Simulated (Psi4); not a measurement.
# A workflow on CS (carbon monosulfide)

Aim: a structure relaxation (MP2/cc-pVTZ), then vibrational wavenumbers of CS (carbon monosulfide). Input form: an ASE script.

Program for the calculation: Psi4 1.11.

**Experimental background.**

Huber and Herzberg, Constants of Diatomic Molecules quotes, for the gas: bond length 1.53494 Å.

The results are compared with them further down.

**1. The molecule**

CS: 2 atoms, total charge 0, spin state singlet. SMILES: `[C-]#[S+]`. Geometry: the measured bond length. The run starts from this shape.

Bond lengths: C1–S2 1.535 Å.

**2. A structure relaxation at MP2/cc-pVTZ (density fitting, density fitting for correlation) (run 1)**

The input, cs.sdf:

```

     RDKit          3D

  2  1  0  0  0  0  0  0  0  0999 V2000
    0.0000    0.0000    0.0000 C   0  0  0  0  0  0  0  0  0  0  0  0
    0.0000    0.0000    1.5349 S   0  0  0  0  0  0  0  0  0  0  0  0
  2  1  3  0
M  CHG  2   1  -1   2   1
M  END
$$$$
```

The input, cs_ase.py:

```python
import numpy as np
from ase.calculators.psi4 import Psi4
from ase.io import read
from ase.optimize import BFGS

atoms = read('cs.sdf')
calc = Psi4(atoms=atoms, method='mp2', basis='cc-pVTZ', memory='1600MB', num_threads=1, charge=0, multiplicity=1, label='psi4-calc', reference='rhf')
calc.psi4.set_options({'freeze_core': True})
atoms.calc = calc

opt = BFGS(atoms)
done = opt.run(fmax=0.01, steps=40)
print('converged:', done)
for s, p in zip(atoms.symbols, atoms.positions):
    print(f'{s:2s} {p[0]:12.6f} {p[1]:12.6f} {p[2]:12.6f}')
```

Run with:

```sh
$ python cs_ase.py
```

psi4-calc.dat:

```text
[...]
  Running in c1 symmetry.
[...]
  Nuclear repulsion =   32.903518136577965
[...]
  Multiplicity = 1
[...]
  Nalpha       = 11
  Nbeta        = 11
[...]
    Number of basis functions: 64
[...]
   @DF-RHF iter   1:  -435.33527670073181   -6.58679e-01   2.27955e-03 DIIS/ADIIS
[...]
   @DF-RHF iter  12:  -435.35211697454059    2.84217e-13   5.06207e-11 DIIS
[...]
    Orbital Energies [Eh]
    ---------------------
    Doubly Occupied:
       1A    -91.999655     2A    -11.357322     3A     -9.006391
       4A     -6.686397     5A     -6.685427     6A     -6.685427
       7A     -1.097007     8A     -0.691951     9A     -0.470091
      10A     -0.460163    11A     -0.460163
[...]
  @DF-RHF Final Energy:  -435.35211697454059
   => Energetics <=
    Nuclear Repulsion Energy =             32.9035181365779650
    One-Electron Energy =                -665.3112813566001478
    Two-Electron Energy =                 197.0556462454815403
    Total Energy =                       -435.3521169745406496
[...]
 Multipole Moments:
 ------------------------------------------------------------------------------------
     Multipole            Electronic (a.u.)      Nuclear  (a.u.)        Total (a.u.)
 ------------------------------------------------------------------------------------
 L = 1.  Multiply by 2.5417464519 to convert [e a0] to [Debye]
 Dipole X            :          0.0000000            0.0000000            0.0000000
 Dipole Y            :          0.0000000            0.0000000            0.0000000
 Dipole Z            :          0.5825716            0.0111187            0.5936903
 Magnitude           :                                                    0.5936903
[...]
  -Total Gradient:
     Atom            X                  Y                   Z
    ------   -----------------  -----------------  -----------------
       1        0.000000000000    -0.000000000000    -0.000131738863
       2       -0.000000000000     0.000000000000     0.000131738865
[...]
```

Standard output:

```text
Step     Time          Energy          fmax
BFGS:    0 hh:mm:ss   -11854.786377        0.494007
BFGS:    1 hh:mm:ss   -11854.787836        0.277423
BFGS:    2 hh:mm:ss   -11854.788560        0.006774
converged: True
C     -0.000000    -0.000000    -0.004519
S      0.000000     0.000000     1.539419
```

Run time: 12 s. Hardware: 1 thread of Intel Xeon Platinum 8259CL at 2.50GHz (Skylake/Cascade Lake), shared host; peak memory 0.34 GiB.

Steps, from the record of the run:

| step | energy from the first frame kept (eV) | largest force (eV/Å) |
| --- | --- | --- |
| 0 | 0.0000 | 0.4940 |
| 1 | -0.0015 | 0.2774 |
| 2 | -0.0022 | 0.0068 |

After the run. Bond lengths: C1–S2 1.544 Å.

**3. Vibrational wavenumbers at MP2/cc-pVTZ (density fitting, density fitting for correlation) (run 2)**

The input, cs.sdf:

```

     RDKit          3D

  2  1  0  0  0  0  0  0  0  0999 V2000
    0.0000    0.0000   -0.0066 C   0  0  0  0  0  0  0  0  0  0  0  0
    0.0000    0.0000    1.5374 S   0  0  0  0  0  0  0  0  0  0  0  0
  2  1  3  0
M  CHG  2   1  -1   2   1
M  END
$$$$
```

The input, cs_ase.py:

```python
import numpy as np
from ase.calculators.psi4 import Psi4
from ase.io import read
from ase.vibrations import Vibrations

atoms = read('cs.sdf')
calc = Psi4(atoms=atoms, method='mp2', basis='cc-pVTZ', memory='1600MB', num_threads=1, charge=0, multiplicity=1, label='calc')
calc.psi4.set_options({'freeze_core': True})
atoms.calc = calc

vib = Vibrations(atoms, delta=0.01)
vib.run()
vib.summary()
```

Run with:

```sh
$ python cs_ase.py
```

calc.dat:

```text
[...]
  Running in c1 symmetry.
[...]
  Nuclear repulsion =   32.690484056833974
[...]
  Multiplicity = 1
[...]
  Nalpha       = 11
  Nbeta        = 11
[...]
    Number of basis functions: 64
[...]
   @DF-RHF iter   1:  -435.33535719163251   -6.76044e-01   2.21051e-03 ADIIS/DIIS
[...]
   @DF-RHF iter  12:  -435.35138559241761    1.70530e-13   5.60938e-11 DIIS
[...]
    Orbital Energies [Eh]
    ---------------------
    Doubly Occupied:
       1A    -92.000344     2A    -11.360916     3A     -9.006483
       4A     -6.686441     5A     -6.685564     6A     -6.685564
       7A     -1.093418     8A     -0.692890     9A     -0.470792
      10A     -0.458196    11A     -0.458196
[...]
  @DF-RHF Final Energy:  -435.35138559241761
   => Energetics <=
    Nuclear Repulsion Energy =             32.6904840568339736
    One-Electron Energy =                -664.8861304997221850
    Two-Electron Energy =                 196.8442608504706470
    Total Energy =                       -435.3513855924176141
[...]
 Multipole Moments:
 ------------------------------------------------------------------------------------
     Multipole            Electronic (a.u.)      Nuclear  (a.u.)        Total (a.u.)
 ------------------------------------------------------------------------------------
 L = 1.  Multiply by 2.5417464519 to convert [e a0] to [Debye]
 Dipole X            :         -0.0000000            0.0000000           -0.0000000
 Dipole Y            :         -0.0000000            0.0000000           -0.0000000
 Dipole Z            :          0.5608990            0.0111912            0.5720902
 Magnitude           :                                                    0.5720902
[...]
  -Total Gradient:
     Atom            X                  Y                   Z
    ------   -----------------  -----------------  -----------------
       1        0.000000000000    -0.000000000000    -0.010424883532
       2       -0.000000000000     0.000000000000     0.010424883532
[...]
```

On the terminal:

```text
---------------------
  #    meV     cm^-1
---------------------
  0    0.0       0.0
  1    0.0       0.0
  2    0.0       0.0
  3    1.9      15.4
  4    1.9      15.4
  5  160.8    1297.2
---------------------
Zero-point energy: 0.082 eV
```

Run time: 36 s. Hardware: 1 thread of Intel Xeon Platinum 8259CL at 2.50GHz (Skylake/Cascade Lake), shared host; peak memory 0.38 GiB.

**4. What came out**

| quantity | value |
| --- | --- |
| run 1, MP2/cc-pVTZ: total energy at the end | -435.65545 Eh |
| run 1, MP2/cc-pVTZ: correlation energy (6 core orbitals frozen) | -303.3 mEh |
| run 1, MP2/cc-pVTZ: bond length | 1.544 Å |

In words: The optimisation (run 1, MP2/cc-pVTZ) took 2 steps and changed the energy by -0.002 eV. Experiment gives 1.535 Å for the bond length (Huber and Herzberg, Constants of Diatomic Molecules), so the computed value is 0.009 Å (0.6 %) too high.
